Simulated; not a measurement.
**BH2− (singlet): B2PLYP, RKS PBE0, RPA-PBE over a scan of the distance B1–H2, 6-31++G****

How well do these functionals follow the top wave-function level for BH2− (singlet) over a scan of the distance B1–H2?

Method: 6-31++G**, all electrons in the functionals, frozen cores in the correlation of double hybrids and RPA; program: unnamed code, Gaussian basis.

To be run: B2PLYP, RKS PBE0, RPA-PBE, at 0.995 Å; 1.096 Å; 1.247 Å; 1.365 Å; 1.547 Å; 1.719 Å; 1.978 Å; 2.307 Å; 2.744 Å; 3.451 Å; 4.241 Å.

16 further runs of the same task are left out: 2 for a known fault of the program, 13 that didn't finish, 1 set aside as unsound or not needed.

### 1 The geometry

The geometry derives from a PBE0/def2-TZVPD stationary point (not a proven minimum). One bond is set to the value named and the two fragments are kept rigid.

3 atoms, charge -1, spin multiplicity 1.

Atoms are counted from 1 here; the program's logs count them from 0.

Bond lengths: B1–H2 1.247 Å, B1–H3 1.247 Å. Angles: H2–B1–H3 102.0°.

No dispersion term is added.

The geometry shown and the zero of energy belong to the point 1.247 Å. The yardstick, FCI, and other wave-function levels (R restricted, U unrestricted, valence and pair active spaces) come from earlier runs.

### 2 B2PLYP, 0.995 Å

Contents of in.yaml:

```yaml
crystal:
  periodic: [false, false, false]
  atoms:
    - {symbol: B, position_ang: [0.000000, -0.110898, -0.015395]}
    - {symbol: H, position_ang: [0.000000, 0.515391, -0.788561]}
    - {symbol: H, position_ang: [0.000000, 0.674084, 0.953681]}
basis:
  gaussian: {orbitals: "6-31++G**"}
total_charge: -1
magnetization: {spin_polarized: true, initial_magnetization: 0}
hamiltonian: {xc: {name: B2PLYP}}
correlation: {electrons: outside_noble_gas}
```

Launch:

```console
$ dft run in.yaml --threads 1 --pin off --events-out ev --progress --plain --max-ram 2393MiB
```

The program printed, cut to the lines that bear on the results:

```text
Functional definition: B2PLYP
  name "B2PLYP"
  cite "Grimme, J. Chem. Phys. 124, 034108 (2006) doi:10.1063/1.2148954"
  cite "Becke, Phys. Rev. A 38, 3098 (1988) doi:10.1103/PhysRevA.38.3098"
  cite "Lee, Yang & Parr, Phys. Rev. B 37, 785 (1988) doi:10.1103/PhysRevB.37.785"
[...]
277 factors; integrals over basis functions are off by at most 9.8e-4 eV
[...]
mean field -702.96152898 eV, -25.8333597056 hartree, gradient 2.4e-6 eV, S^2 0.549646; 7 other end points of the search recorded, 0 dependent functions left out
1 core orbitals not correlated: weight in the atoms' cores, before any rotation towards them, 1.000 or more for the frozen orbitals, at most 0.000 for the correlated occupied ones
reference -702.96163591 eV, -25.8333636352 hartree; 3, 3 occupied and 27, 27 virtual orbitals, 277 factors
second order -3.00349412 eV of doubles, -0.00000000 eV of singles
Total energy: -703.77257932 eV, -25.8631652560 hartree
```

It took 1.4 s on 1 thread of Arm Neoverse V1, shared host.

From the report: ⟨S²⟩ of the determinant 0.550 (pure singlet: 0.00). The determinant is far from a pure spin state, so its energy mixes those of several spin states (harmless only where they are near-degenerate, as at dissociation).

### 3 B2PLYP, 1.096 Å

Contents of in.yaml:

```yaml
crystal:
  periodic: [false, false, false]
  atoms:
    - {symbol: B, position_ang: [0.000000, -0.115894, -0.009227]}
    - {symbol: H, position_ang: [0.000000, 0.573969, -0.860876]}
    - {symbol: H, position_ang: [0.000000, 0.669088, 0.959849]}
basis:
  gaussian: {orbitals: "6-31++G**"}
total_charge: -1
magnetization: {spin_polarized: true, initial_magnetization: 0}
hamiltonian: {xc: {name: B2PLYP}}
correlation: {electrons: outside_noble_gas}
```

The command is unchanged.

The program printed, cut to the lines that bear on the results:

```text
Functional definition: B2PLYP
  name "B2PLYP"
  cite "Grimme, J. Chem. Phys. 124, 034108 (2006) doi:10.1063/1.2148954"
  cite "Becke, Phys. Rev. A 38, 3098 (1988) doi:10.1103/PhysRevA.38.3098"
  cite "Lee, Yang & Parr, Phys. Rev. B 37, 785 (1988) doi:10.1103/PhysRevB.37.785"
[...]
280 factors; integrals over basis functions are off by at most 9.8e-4 eV
[...]
mean field -703.57657806 eV, -25.8559623423 hartree, gradient 8.3e-6 eV, S^2 0.529397; 7 other end points of the search recorded, 0 dependent functions left out
1 core orbitals not correlated: weight in the atoms' cores, before any rotation towards them, 1.000 or more for the frozen orbitals, at most 0.000 for the correlated occupied ones
reference -703.57668617 eV, -25.8559663154 hartree; 3, 3 occupied and 27, 27 virtual orbitals, 280 factors
second order -3.00309080 eV of doubles, -0.00000000 eV of singles
Total energy: -704.38752069 eV, -25.8857639343 hartree
```

It took 1.4 s on 1 thread of Arm Neoverse V1, shared host.

From the report: ⟨S²⟩ of the determinant 0.529 (pure singlet: 0.00). The determinant is far from a pure spin state, so its energy mixes those of several spin states (harmless only where they are near-degenerate, as at dissociation).

### 4 B2PLYP, 1.247 Å

Contents of in.yaml:

```yaml
crystal:
  periodic: [false, false, false]
  atoms:
    - {symbol: B, position_ang: [0.000000, -0.123368, 0.000000]}
    - {symbol: H, position_ang: [0.000000, 0.661614, -0.969076]}
    - {symbol: H, position_ang: [0.000000, 0.661614, 0.969076]}
basis:
  gaussian: {orbitals: "6-31++G**"}
total_charge: -1
magnetization: {spin_polarized: true, initial_magnetization: 0}
hamiltonian: {xc: {name: B2PLYP}}
correlation: {electrons: outside_noble_gas}
```

Launched as before.

The program printed, cut to the lines that bear on the results:

```text
Functional definition: B2PLYP
  name "B2PLYP"
  cite "Grimme, J. Chem. Phys. 124, 034108 (2006) doi:10.1063/1.2148954"
  cite "Becke, Phys. Rev. A 38, 3098 (1988) doi:10.1103/PhysRevA.38.3098"
  cite "Lee, Yang & Parr, Phys. Rev. B 37, 785 (1988) doi:10.1103/PhysRevB.37.785"
[...]
279 factors; integrals over basis functions are off by at most 1.0e-3 eV
[...]
mean field -703.81282923 eV, -25.8646444127 hartree, gradient 2.2e-6 eV, S^2 0.494828; 7 other end points of the search recorded, 0 dependent functions left out
1 core orbitals not correlated: weight in the atoms' cores, before any rotation towards them, 1.000 or more for the frozen orbitals, at most 0.000 for the correlated occupied ones
reference -703.81293380 eV, -25.8646482556 hartree; 3, 3 occupied and 27, 27 virtual orbitals, 279 factors
second order -3.00611151 eV of doubles, -0.00000000 eV of singles
Total energy: -704.62458391 eV, -25.8944758469 hartree
```

It took 1.3 s on 1 thread of Arm Neoverse V1, shared host.

From the report: ⟨S²⟩ of the determinant 0.495 (pure singlet: 0.00).

### 5 B2PLYP, 1.365 Å

Contents of in.yaml:

```yaml
crystal:
  periodic: [false, false, false]
  atoms:
    - {symbol: B, position_ang: [0.000000, -0.129199, 0.007198]}
    - {symbol: H, position_ang: [0.000000, 0.729982, -1.053478]}
    - {symbol: H, position_ang: [0.000000, 0.655783, 0.976274]}
basis:
  gaussian: {orbitals: "6-31++G**"}
total_charge: -1
magnetization: {spin_polarized: true, initial_magnetization: 0}
hamiltonian: {xc: {name: B2PLYP}}
correlation: {electrons: outside_noble_gas}
```

Same command.

The program printed, cut to the lines that bear on the results:

```text
Functional definition: B2PLYP
  name "B2PLYP"
  cite "Grimme, J. Chem. Phys. 124, 034108 (2006) doi:10.1063/1.2148954"
  cite "Becke, Phys. Rev. A 38, 3098 (1988) doi:10.1103/PhysRevA.38.3098"
  cite "Lee, Yang & Parr, Phys. Rev. B 37, 785 (1988) doi:10.1103/PhysRevB.37.785"
[...]
280 factors; integrals over basis functions are off by at most 1.1e-3 eV
[...]
mean field -703.70031830 eV, -25.8605097121 hartree, gradient 1.7e-6 eV, S^2 0.466277; 7 other end points of the search recorded, 0 dependent functions left out
1 core orbitals not correlated: weight in the atoms' cores, before any rotation towards them, 1.000 or more for the frozen orbitals, at most 0.000 for the correlated occupied ones
reference -703.70042343 eV, -25.8605135759 hartree; 3, 3 occupied and 27, 27 virtual orbitals, 280 factors
second order -3.00856628 eV of doubles, -0.00000000 eV of singles
Total energy: -704.51273633 eV, -25.8903655242 hartree
```

Wall time 1.3 s (1 thread of Arm Neoverse V1, shared host).

From the report: ⟨S²⟩ of the determinant 0.466 (pure singlet: 0.00).

From 1.247 Å: +10.8 kJ/mol.

### 6 B2PLYP, 1.547 Å

Contents of in.yaml:

```yaml
crystal:
  periodic: [false, false, false]
  atoms:
    - {symbol: B, position_ang: [0.000000, -0.138201, 0.018311]}
    - {symbol: H, position_ang: [0.000000, 0.835537, -1.183788]}
    - {symbol: H, position_ang: [0.000000, 0.646781, 0.987387]}
basis:
  gaussian: {orbitals: "6-31++G**"}
total_charge: -1
magnetization: {spin_polarized: true, initial_magnetization: 0}
hamiltonian: {xc: {name: B2PLYP}}
correlation: {electrons: outside_noble_gas}
```

The command is unchanged.

The program printed, cut to the lines that bear on the results:

```text
Functional definition: B2PLYP
  name "B2PLYP"
  cite "Grimme, J. Chem. Phys. 124, 034108 (2006) doi:10.1063/1.2148954"
  cite "Becke, Phys. Rev. A 38, 3098 (1988) doi:10.1103/PhysRevA.38.3098"
  cite "Lee, Yang & Parr, Phys. Rev. B 37, 785 (1988) doi:10.1103/PhysRevB.37.785"
[...]
281 factors; integrals over basis functions are off by at most 8.6e-4 eV
[...]
mean field -703.32133508 eV, -25.8465823360 hartree, gradient 6.0e-6 eV, S^2 0.422990; 7 other end points of the search recorded, 0 dependent functions left out
1 core orbitals not correlated: weight in the atoms' cores, before any rotation towards them, 1.000 or more for the frozen orbitals, at most 0.000 for the correlated occupied ones
reference -703.32144388 eV, -25.8465863341 hartree; 3, 3 occupied and 27, 27 virtual orbitals, 281 factors
second order -3.00916589 eV of doubles, -0.00000000 eV of singles
Total energy: -704.13391867 eV, -25.8764442320 hartree
```

Run time: 1.3 s. Hardware: 1 thread of Arm Neoverse V1, shared host.

From the report: ⟨S²⟩ of the determinant 0.423 (pure singlet: 0.00).

From 1.247 Å: +47.3 kJ/mol.

### 7 B2PLYP, 1.719 Å

Contents of in.yaml:

```yaml
crystal:
  periodic: [false, false, false]
  atoms:
    - {symbol: B, position_ang: [0.000000, -0.146708, 0.028814]}
    - {symbol: H, position_ang: [0.000000, 0.935293, -1.306939]}
    - {symbol: H, position_ang: [0.000000, 0.638274, 0.997890]}
basis:
  gaussian: {orbitals: "6-31++G**"}
total_charge: -1
magnetization: {spin_polarized: true, initial_magnetization: 0}
hamiltonian: {xc: {name: B2PLYP}}
correlation: {electrons: outside_noble_gas}
```

Launched as before.

The program printed, cut to the lines that bear on the results:

```text
Functional definition: B2PLYP
  name "B2PLYP"
  cite "Grimme, J. Chem. Phys. 124, 034108 (2006) doi:10.1063/1.2148954"
  cite "Becke, Phys. Rev. A 38, 3098 (1988) doi:10.1103/PhysRevA.38.3098"
  cite "Lee, Yang & Parr, Phys. Rev. B 37, 785 (1988) doi:10.1103/PhysRevB.37.785"
[...]
280 factors; integrals over basis functions are off by at most 8.6e-4 eV
[...]
mean field -702.90576106 eV, -25.8313102724 hartree, gradient 2.7e-6 eV, S^2 0.385831; 5 other end points of the search recorded, 0 dependent functions left out
1 core orbitals not correlated: weight in the atoms' cores, before any rotation towards them, 1.000 or more for the frozen orbitals, at most 0.000 for the correlated occupied ones
reference -702.90587027 eV, -25.8313142857 hartree; 3, 3 occupied and 27, 27 virtual orbitals, 280 factors
second order -3.00344588 eV of doubles, -0.00000000 eV of singles
Total energy: -703.71680066 eV, -25.8611154278 hartree
```

Run time: 1.1 s. Hardware: 1 thread of Arm Neoverse V1, shared host.

From the report: ⟨S²⟩ of the determinant 0.386 (pure singlet: 0.00).

From 1.247 Å: +87.6 kJ/mol.

### 8 B2PLYP, 1.978 Å

Contents of in.yaml:

```yaml
crystal:
  periodic: [false, false, false]
  atoms:
    - {symbol: B, position_ang: [0.000000, -0.159519, 0.044628]}
    - {symbol: H, position_ang: [0.000000, 1.085507, -1.492380]}
    - {symbol: H, position_ang: [0.000000, 0.625463, 1.013704]}
basis:
  gaussian: {orbitals: "6-31++G**"}
total_charge: -1
magnetization: {spin_polarized: true, initial_magnetization: 0}
hamiltonian: {xc: {name: B2PLYP}}
correlation: {electrons: outside_noble_gas}
```

The command is unchanged.

The program printed, cut to the lines that bear on the results:

```text
Functional definition: B2PLYP
  name "B2PLYP"
  cite "Grimme, J. Chem. Phys. 124, 034108 (2006) doi:10.1063/1.2148954"
  cite "Becke, Phys. Rev. A 38, 3098 (1988) doi:10.1103/PhysRevA.38.3098"
  cite "Lee, Yang & Parr, Phys. Rev. B 37, 785 (1988) doi:10.1103/PhysRevB.37.785"
[...]
277 factors; integrals over basis functions are off by at most 9.7e-4 eV
[...]
mean field -702.34238612 eV, -25.8106066250 hartree, gradient 2.6e-6 eV, S^2 0.339640; 7 other end points of the search recorded, 0 dependent functions left out
1 core orbitals not correlated: weight in the atoms' cores, before any rotation towards them, 1.000 or more for the frozen orbitals, at most 0.000 for the correlated occupied ones
reference -702.34249846 eV, -25.8106107535 hartree; 3, 3 occupied and 27, 27 virtual orbitals, 277 factors
second order -2.98253825 eV of doubles, -0.00000000 eV of singles
Total energy: -703.14778379 eV, -25.8402044435 hartree
```

It took 1.2 s on 1 thread of Arm Neoverse V1, shared host.

From the report: ⟨S²⟩ of the determinant 0.340 (pure singlet: 0.00).

From 1.247 Å: +142.5 kJ/mol.

### 9 B2PLYP, 2.307 Å

Contents of in.yaml:

```yaml
crystal:
  periodic: [false, false, false]
  atoms:
    - {symbol: B, position_ang: [0.000000, -0.175791, 0.064717]}
    - {symbol: H, position_ang: [0.000000, 1.276319, -1.727941]}
    - {symbol: H, position_ang: [0.000000, 0.609191, 1.033793]}
basis:
  gaussian: {orbitals: "6-31++G**"}
total_charge: -1
magnetization: {spin_polarized: true, initial_magnetization: 0}
hamiltonian: {xc: {name: B2PLYP}}
correlation: {electrons: outside_noble_gas}
```

Launched as before.

The program printed, cut to the lines that bear on the results:

```text
Functional definition: B2PLYP
  name "B2PLYP"
  cite "Grimme, J. Chem. Phys. 124, 034108 (2006) doi:10.1063/1.2148954"
  cite "Becke, Phys. Rev. A 38, 3098 (1988) doi:10.1103/PhysRevA.38.3098"
  cite "Lee, Yang & Parr, Phys. Rev. B 37, 785 (1988) doi:10.1103/PhysRevB.37.785"
[...]
277 factors; integrals over basis functions are off by at most 8.6e-4 eV
[...]
mean field -701.81334361 eV, -25.7911646714 hartree, gradient 3.5e-6 eV, S^2 0.297455; 7 other end points of the search recorded, 0 dependent functions left out
1 core orbitals not correlated: weight in the atoms' cores, before any rotation towards them, 1.000 or more for the frozen orbitals, at most 0.000 for the correlated occupied ones
reference -701.81345866 eV, -25.7911688996 hartree; 3, 3 occupied and 27, 27 virtual orbitals, 277 factors
second order -2.94198827 eV of doubles, -0.00000000 eV of singles
Total energy: -702.60779549 eV, -25.8203602398 hartree
```

Run time: 1.3 s. Hardware: 1 thread of Arm Neoverse V1, shared host.

From the report: ⟨S²⟩ of the determinant 0.297 (pure singlet: 0.00).

From 1.247 Å: +194.6 kJ/mol.

### 10 B2PLYP, 2.744 Å

Contents of in.yaml:

```yaml
crystal:
  periodic: [false, false, false]
  atoms:
    - {symbol: B, position_ang: [0.000000, -0.197406, 0.091401]}
    - {symbol: H, position_ang: [0.000000, 1.529768, -2.040829]}
    - {symbol: H, position_ang: [0.000000, 0.587576, 1.060477]}
basis:
  gaussian: {orbitals: "6-31++G**"}
total_charge: -1
magnetization: {spin_polarized: true, initial_magnetization: 0}
hamiltonian: {xc: {name: B2PLYP}}
correlation: {electrons: outside_noble_gas}
```

Same command.

The program printed, cut to the lines that bear on the results:

```text
Functional definition: B2PLYP
  name "B2PLYP"
  cite "Grimme, J. Chem. Phys. 124, 034108 (2006) doi:10.1063/1.2148954"
  cite "Becke, Phys. Rev. A 38, 3098 (1988) doi:10.1103/PhysRevA.38.3098"
  cite "Lee, Yang & Parr, Phys. Rev. B 37, 785 (1988) doi:10.1103/PhysRevB.37.785"
[...]
277 factors; integrals over basis functions are off by at most 8.6e-4 eV
[...]
mean field -701.37243343 eV, -25.7749615212 hartree, gradient 2.2e-6 eV, S^2 0.263614; 10 other end points of the search recorded, 0 dependent functions left out
1 core orbitals not correlated: weight in the atoms' cores, before any rotation towards them, 1.000 or more for the frozen orbitals, at most 0.000 for the correlated occupied ones
reference -701.37255249 eV, -25.7749658966 hartree; 3, 3 occupied and 27, 27 virtual orbitals, 277 factors
second order -2.87588005 eV of doubles, -0.00000000 eV of singles
Total energy: -702.14904010 eV, -25.8035012901 hartree
```

Wall time 2.2 s (1 thread of Arm Neoverse V1, shared host).

From the report: ⟨S²⟩ of the determinant 0.264 (pure singlet: 0.00).

From 1.247 Å: +238.9 kJ/mol.

### 11 B2PLYP, 3.451 Å

Contents of in.yaml:

```yaml
crystal:
  periodic: [false, false, false]
  atoms:
    - {symbol: B, position_ang: [0.000000, -0.232375, 0.134571]}
    - {symbol: H, position_ang: [0.000000, 1.939810, -2.547035]}
    - {symbol: H, position_ang: [0.000000, 0.552607, 1.103647]}
basis:
  gaussian: {orbitals: "6-31++G**"}
total_charge: -1
magnetization: {spin_polarized: true, initial_magnetization: 0}
hamiltonian: {xc: {name: B2PLYP}}
correlation: {electrons: outside_noble_gas}
```

The command is unchanged.

The program printed, cut to the lines that bear on the results:

```text
Functional definition: B2PLYP
  name "B2PLYP"
  cite "Grimme, J. Chem. Phys. 124, 034108 (2006) doi:10.1063/1.2148954"
  cite "Becke, Phys. Rev. A 38, 3098 (1988) doi:10.1103/PhysRevA.38.3098"
  cite "Lee, Yang & Parr, Phys. Rev. B 37, 785 (1988) doi:10.1103/PhysRevB.37.785"
[...]
277 factors; integrals over basis functions are off by at most 8.6e-4 eV
[...]
mean field -701.02333229 eV, -25.7621322910 hartree, gradient 6.4e-6 eV, S^2 0.377360; 13 other end points of the search recorded, 0 dependent functions left out
1 core orbitals not correlated: weight in the atoms' cores, before any rotation towards them, 1.000 or more for the frozen orbitals, at most 0.000 for the correlated occupied ones
reference -701.02345786 eV, -25.7621369058 hartree; 3, 3 occupied and 27, 27 virtual orbitals, 277 factors
second order -2.70053570 eV of doubles, -0.00000000 eV of singles
Total energy: -701.75260250 eV, -25.7889324770 hartree
```

Run time: 3.3 s. Hardware: 1 thread of Arm Neoverse V1, shared host.

From the report: ⟨S²⟩ of the determinant 0.377 (pure singlet: 0.00).

From 1.247 Å: +277.1 kJ/mol.

### 12 B2PLYP, 4.241 Å

Contents of in.yaml:

```yaml
crystal:
  periodic: [false, false, false]
  atoms:
    - {symbol: B, position_ang: [0.000000, -0.271450, 0.182809]}
    - {symbol: H, position_ang: [0.000000, 2.397991, -3.112668]}
    - {symbol: H, position_ang: [0.000000, 0.513532, 1.151885]}
basis:
  gaussian: {orbitals: "6-31++G**"}
total_charge: -1
magnetization: {spin_polarized: true, initial_magnetization: 0}
hamiltonian: {xc: {name: B2PLYP}}
correlation: {electrons: outside_noble_gas}
```

Same command.

The program printed, cut to the lines that bear on the results:

```text
Functional definition: B2PLYP
  name "B2PLYP"
  cite "Grimme, J. Chem. Phys. 124, 034108 (2006) doi:10.1063/1.2148954"
  cite "Becke, Phys. Rev. A 38, 3098 (1988) doi:10.1103/PhysRevA.38.3098"
  cite "Lee, Yang & Parr, Phys. Rev. B 37, 785 (1988) doi:10.1103/PhysRevB.37.785"
[...]
277 factors; integrals over basis functions are off by at most 8.6e-4 eV
[...]
mean field -700.86448929 eV, -25.7562949183 hartree, gradient 1.8e-6 eV, S^2 0.450090; 13 other end points of the search recorded, 0 dependent functions left out
1 core orbitals not correlated: weight in the atoms' cores, before any rotation towards them, 1.000 or more for the frozen orbitals, at most 0.000 for the correlated occupied ones
reference -700.86462162 eV, -25.7562997813 hartree; 3, 3 occupied and 27, 27 virtual orbitals, 277 factors
second order -2.65318238 eV of doubles, -0.00000000 eV of singles
Total energy: -701.58098086 eV, -25.7826254979 hartree
```

Wall time 3.7 s (1 thread of Arm Neoverse V1, shared host).

From the report: ⟨S²⟩ of the determinant 0.450 (pure singlet: 0.00).

From 1.247 Å: +293.7 kJ/mol.

### 13 RKS PBE0, 0.995 Å

Contents of in.yaml:

```yaml
crystal:
  periodic: [false, false, false]
  atoms:
    - {symbol: B, position_ang: [0.000000, -0.110898, -0.015395]}
    - {symbol: H, position_ang: [0.000000, 0.515391, -0.788561]}
    - {symbol: H, position_ang: [0.000000, 0.674084, 0.953681]}
basis:
  gaussian: {orbitals: "6-31++G**"}
total_charge: -1
hamiltonian: {xc: {name: PBE0}}
```

Launched as before.

The program printed, cut to the lines that bear on the results:

```text
Functional definition: PBE0
  name "PBE0"
  cite "Adamo & Barone, J. Chem. Phys. 110, 6158 (1999) doi:10.1063/1.478522"
  cite "Perdew, Burke & Ernzerhof, Phys. Rev. Lett. 77, 3865 (1996) doi:10.1103/PhysRevLett.77.3865"
  parent pbe
[...]
301 factors; their error is unknown
[...]
mean field -703.56936002 eV, -25.8556970844 hartree, gradient 7.0e-5 eV, S^2 0.000000; 0 other end points of the search recorded, 0 dependent functions left out
reference -703.56938416 eV, -25.8556979714 hartree; 4, 4 occupied and 27, 27 virtual orbitals, 301 factors
Total energy: -703.56938416 eV, -25.8556979714 hartree
```

Run time: 0.27 s. Hardware: 1 thread of Arm Neoverse V1, shared host.

### 14 RKS PBE0, 1.096 Å

Contents of in.yaml:

```yaml
crystal:
  periodic: [false, false, false]
  atoms:
    - {symbol: B, position_ang: [0.000000, -0.115894, -0.009227]}
    - {symbol: H, position_ang: [0.000000, 0.573969, -0.860876]}
    - {symbol: H, position_ang: [0.000000, 0.669088, 0.959849]}
basis:
  gaussian: {orbitals: "6-31++G**"}
total_charge: -1
hamiltonian: {xc: {name: PBE0}}
```

Launched as before.

The program printed, cut to the lines that bear on the results:

```text
Functional definition: PBE0
  name "PBE0"
  cite "Adamo & Barone, J. Chem. Phys. 110, 6158 (1999) doi:10.1063/1.478522"
  cite "Perdew, Burke & Ernzerhof, Phys. Rev. Lett. 77, 3865 (1996) doi:10.1103/PhysRevLett.77.3865"
  parent pbe
[...]
301 factors; their error is unknown
[...]
mean field -704.21256584 eV, -25.8793344624 hartree, gradient 5.8e-5 eV, S^2 0.000000; 0 other end points of the search recorded, 0 dependent functions left out
reference -704.21259009 eV, -25.8793353534 hartree; 4, 4 occupied and 27, 27 virtual orbitals, 301 factors
Total energy: -704.21259009 eV, -25.8793353534 hartree
```

Wall time 0.27 s (1 thread of Arm Neoverse V1, shared host).

(Continued in part 2 of 3.)
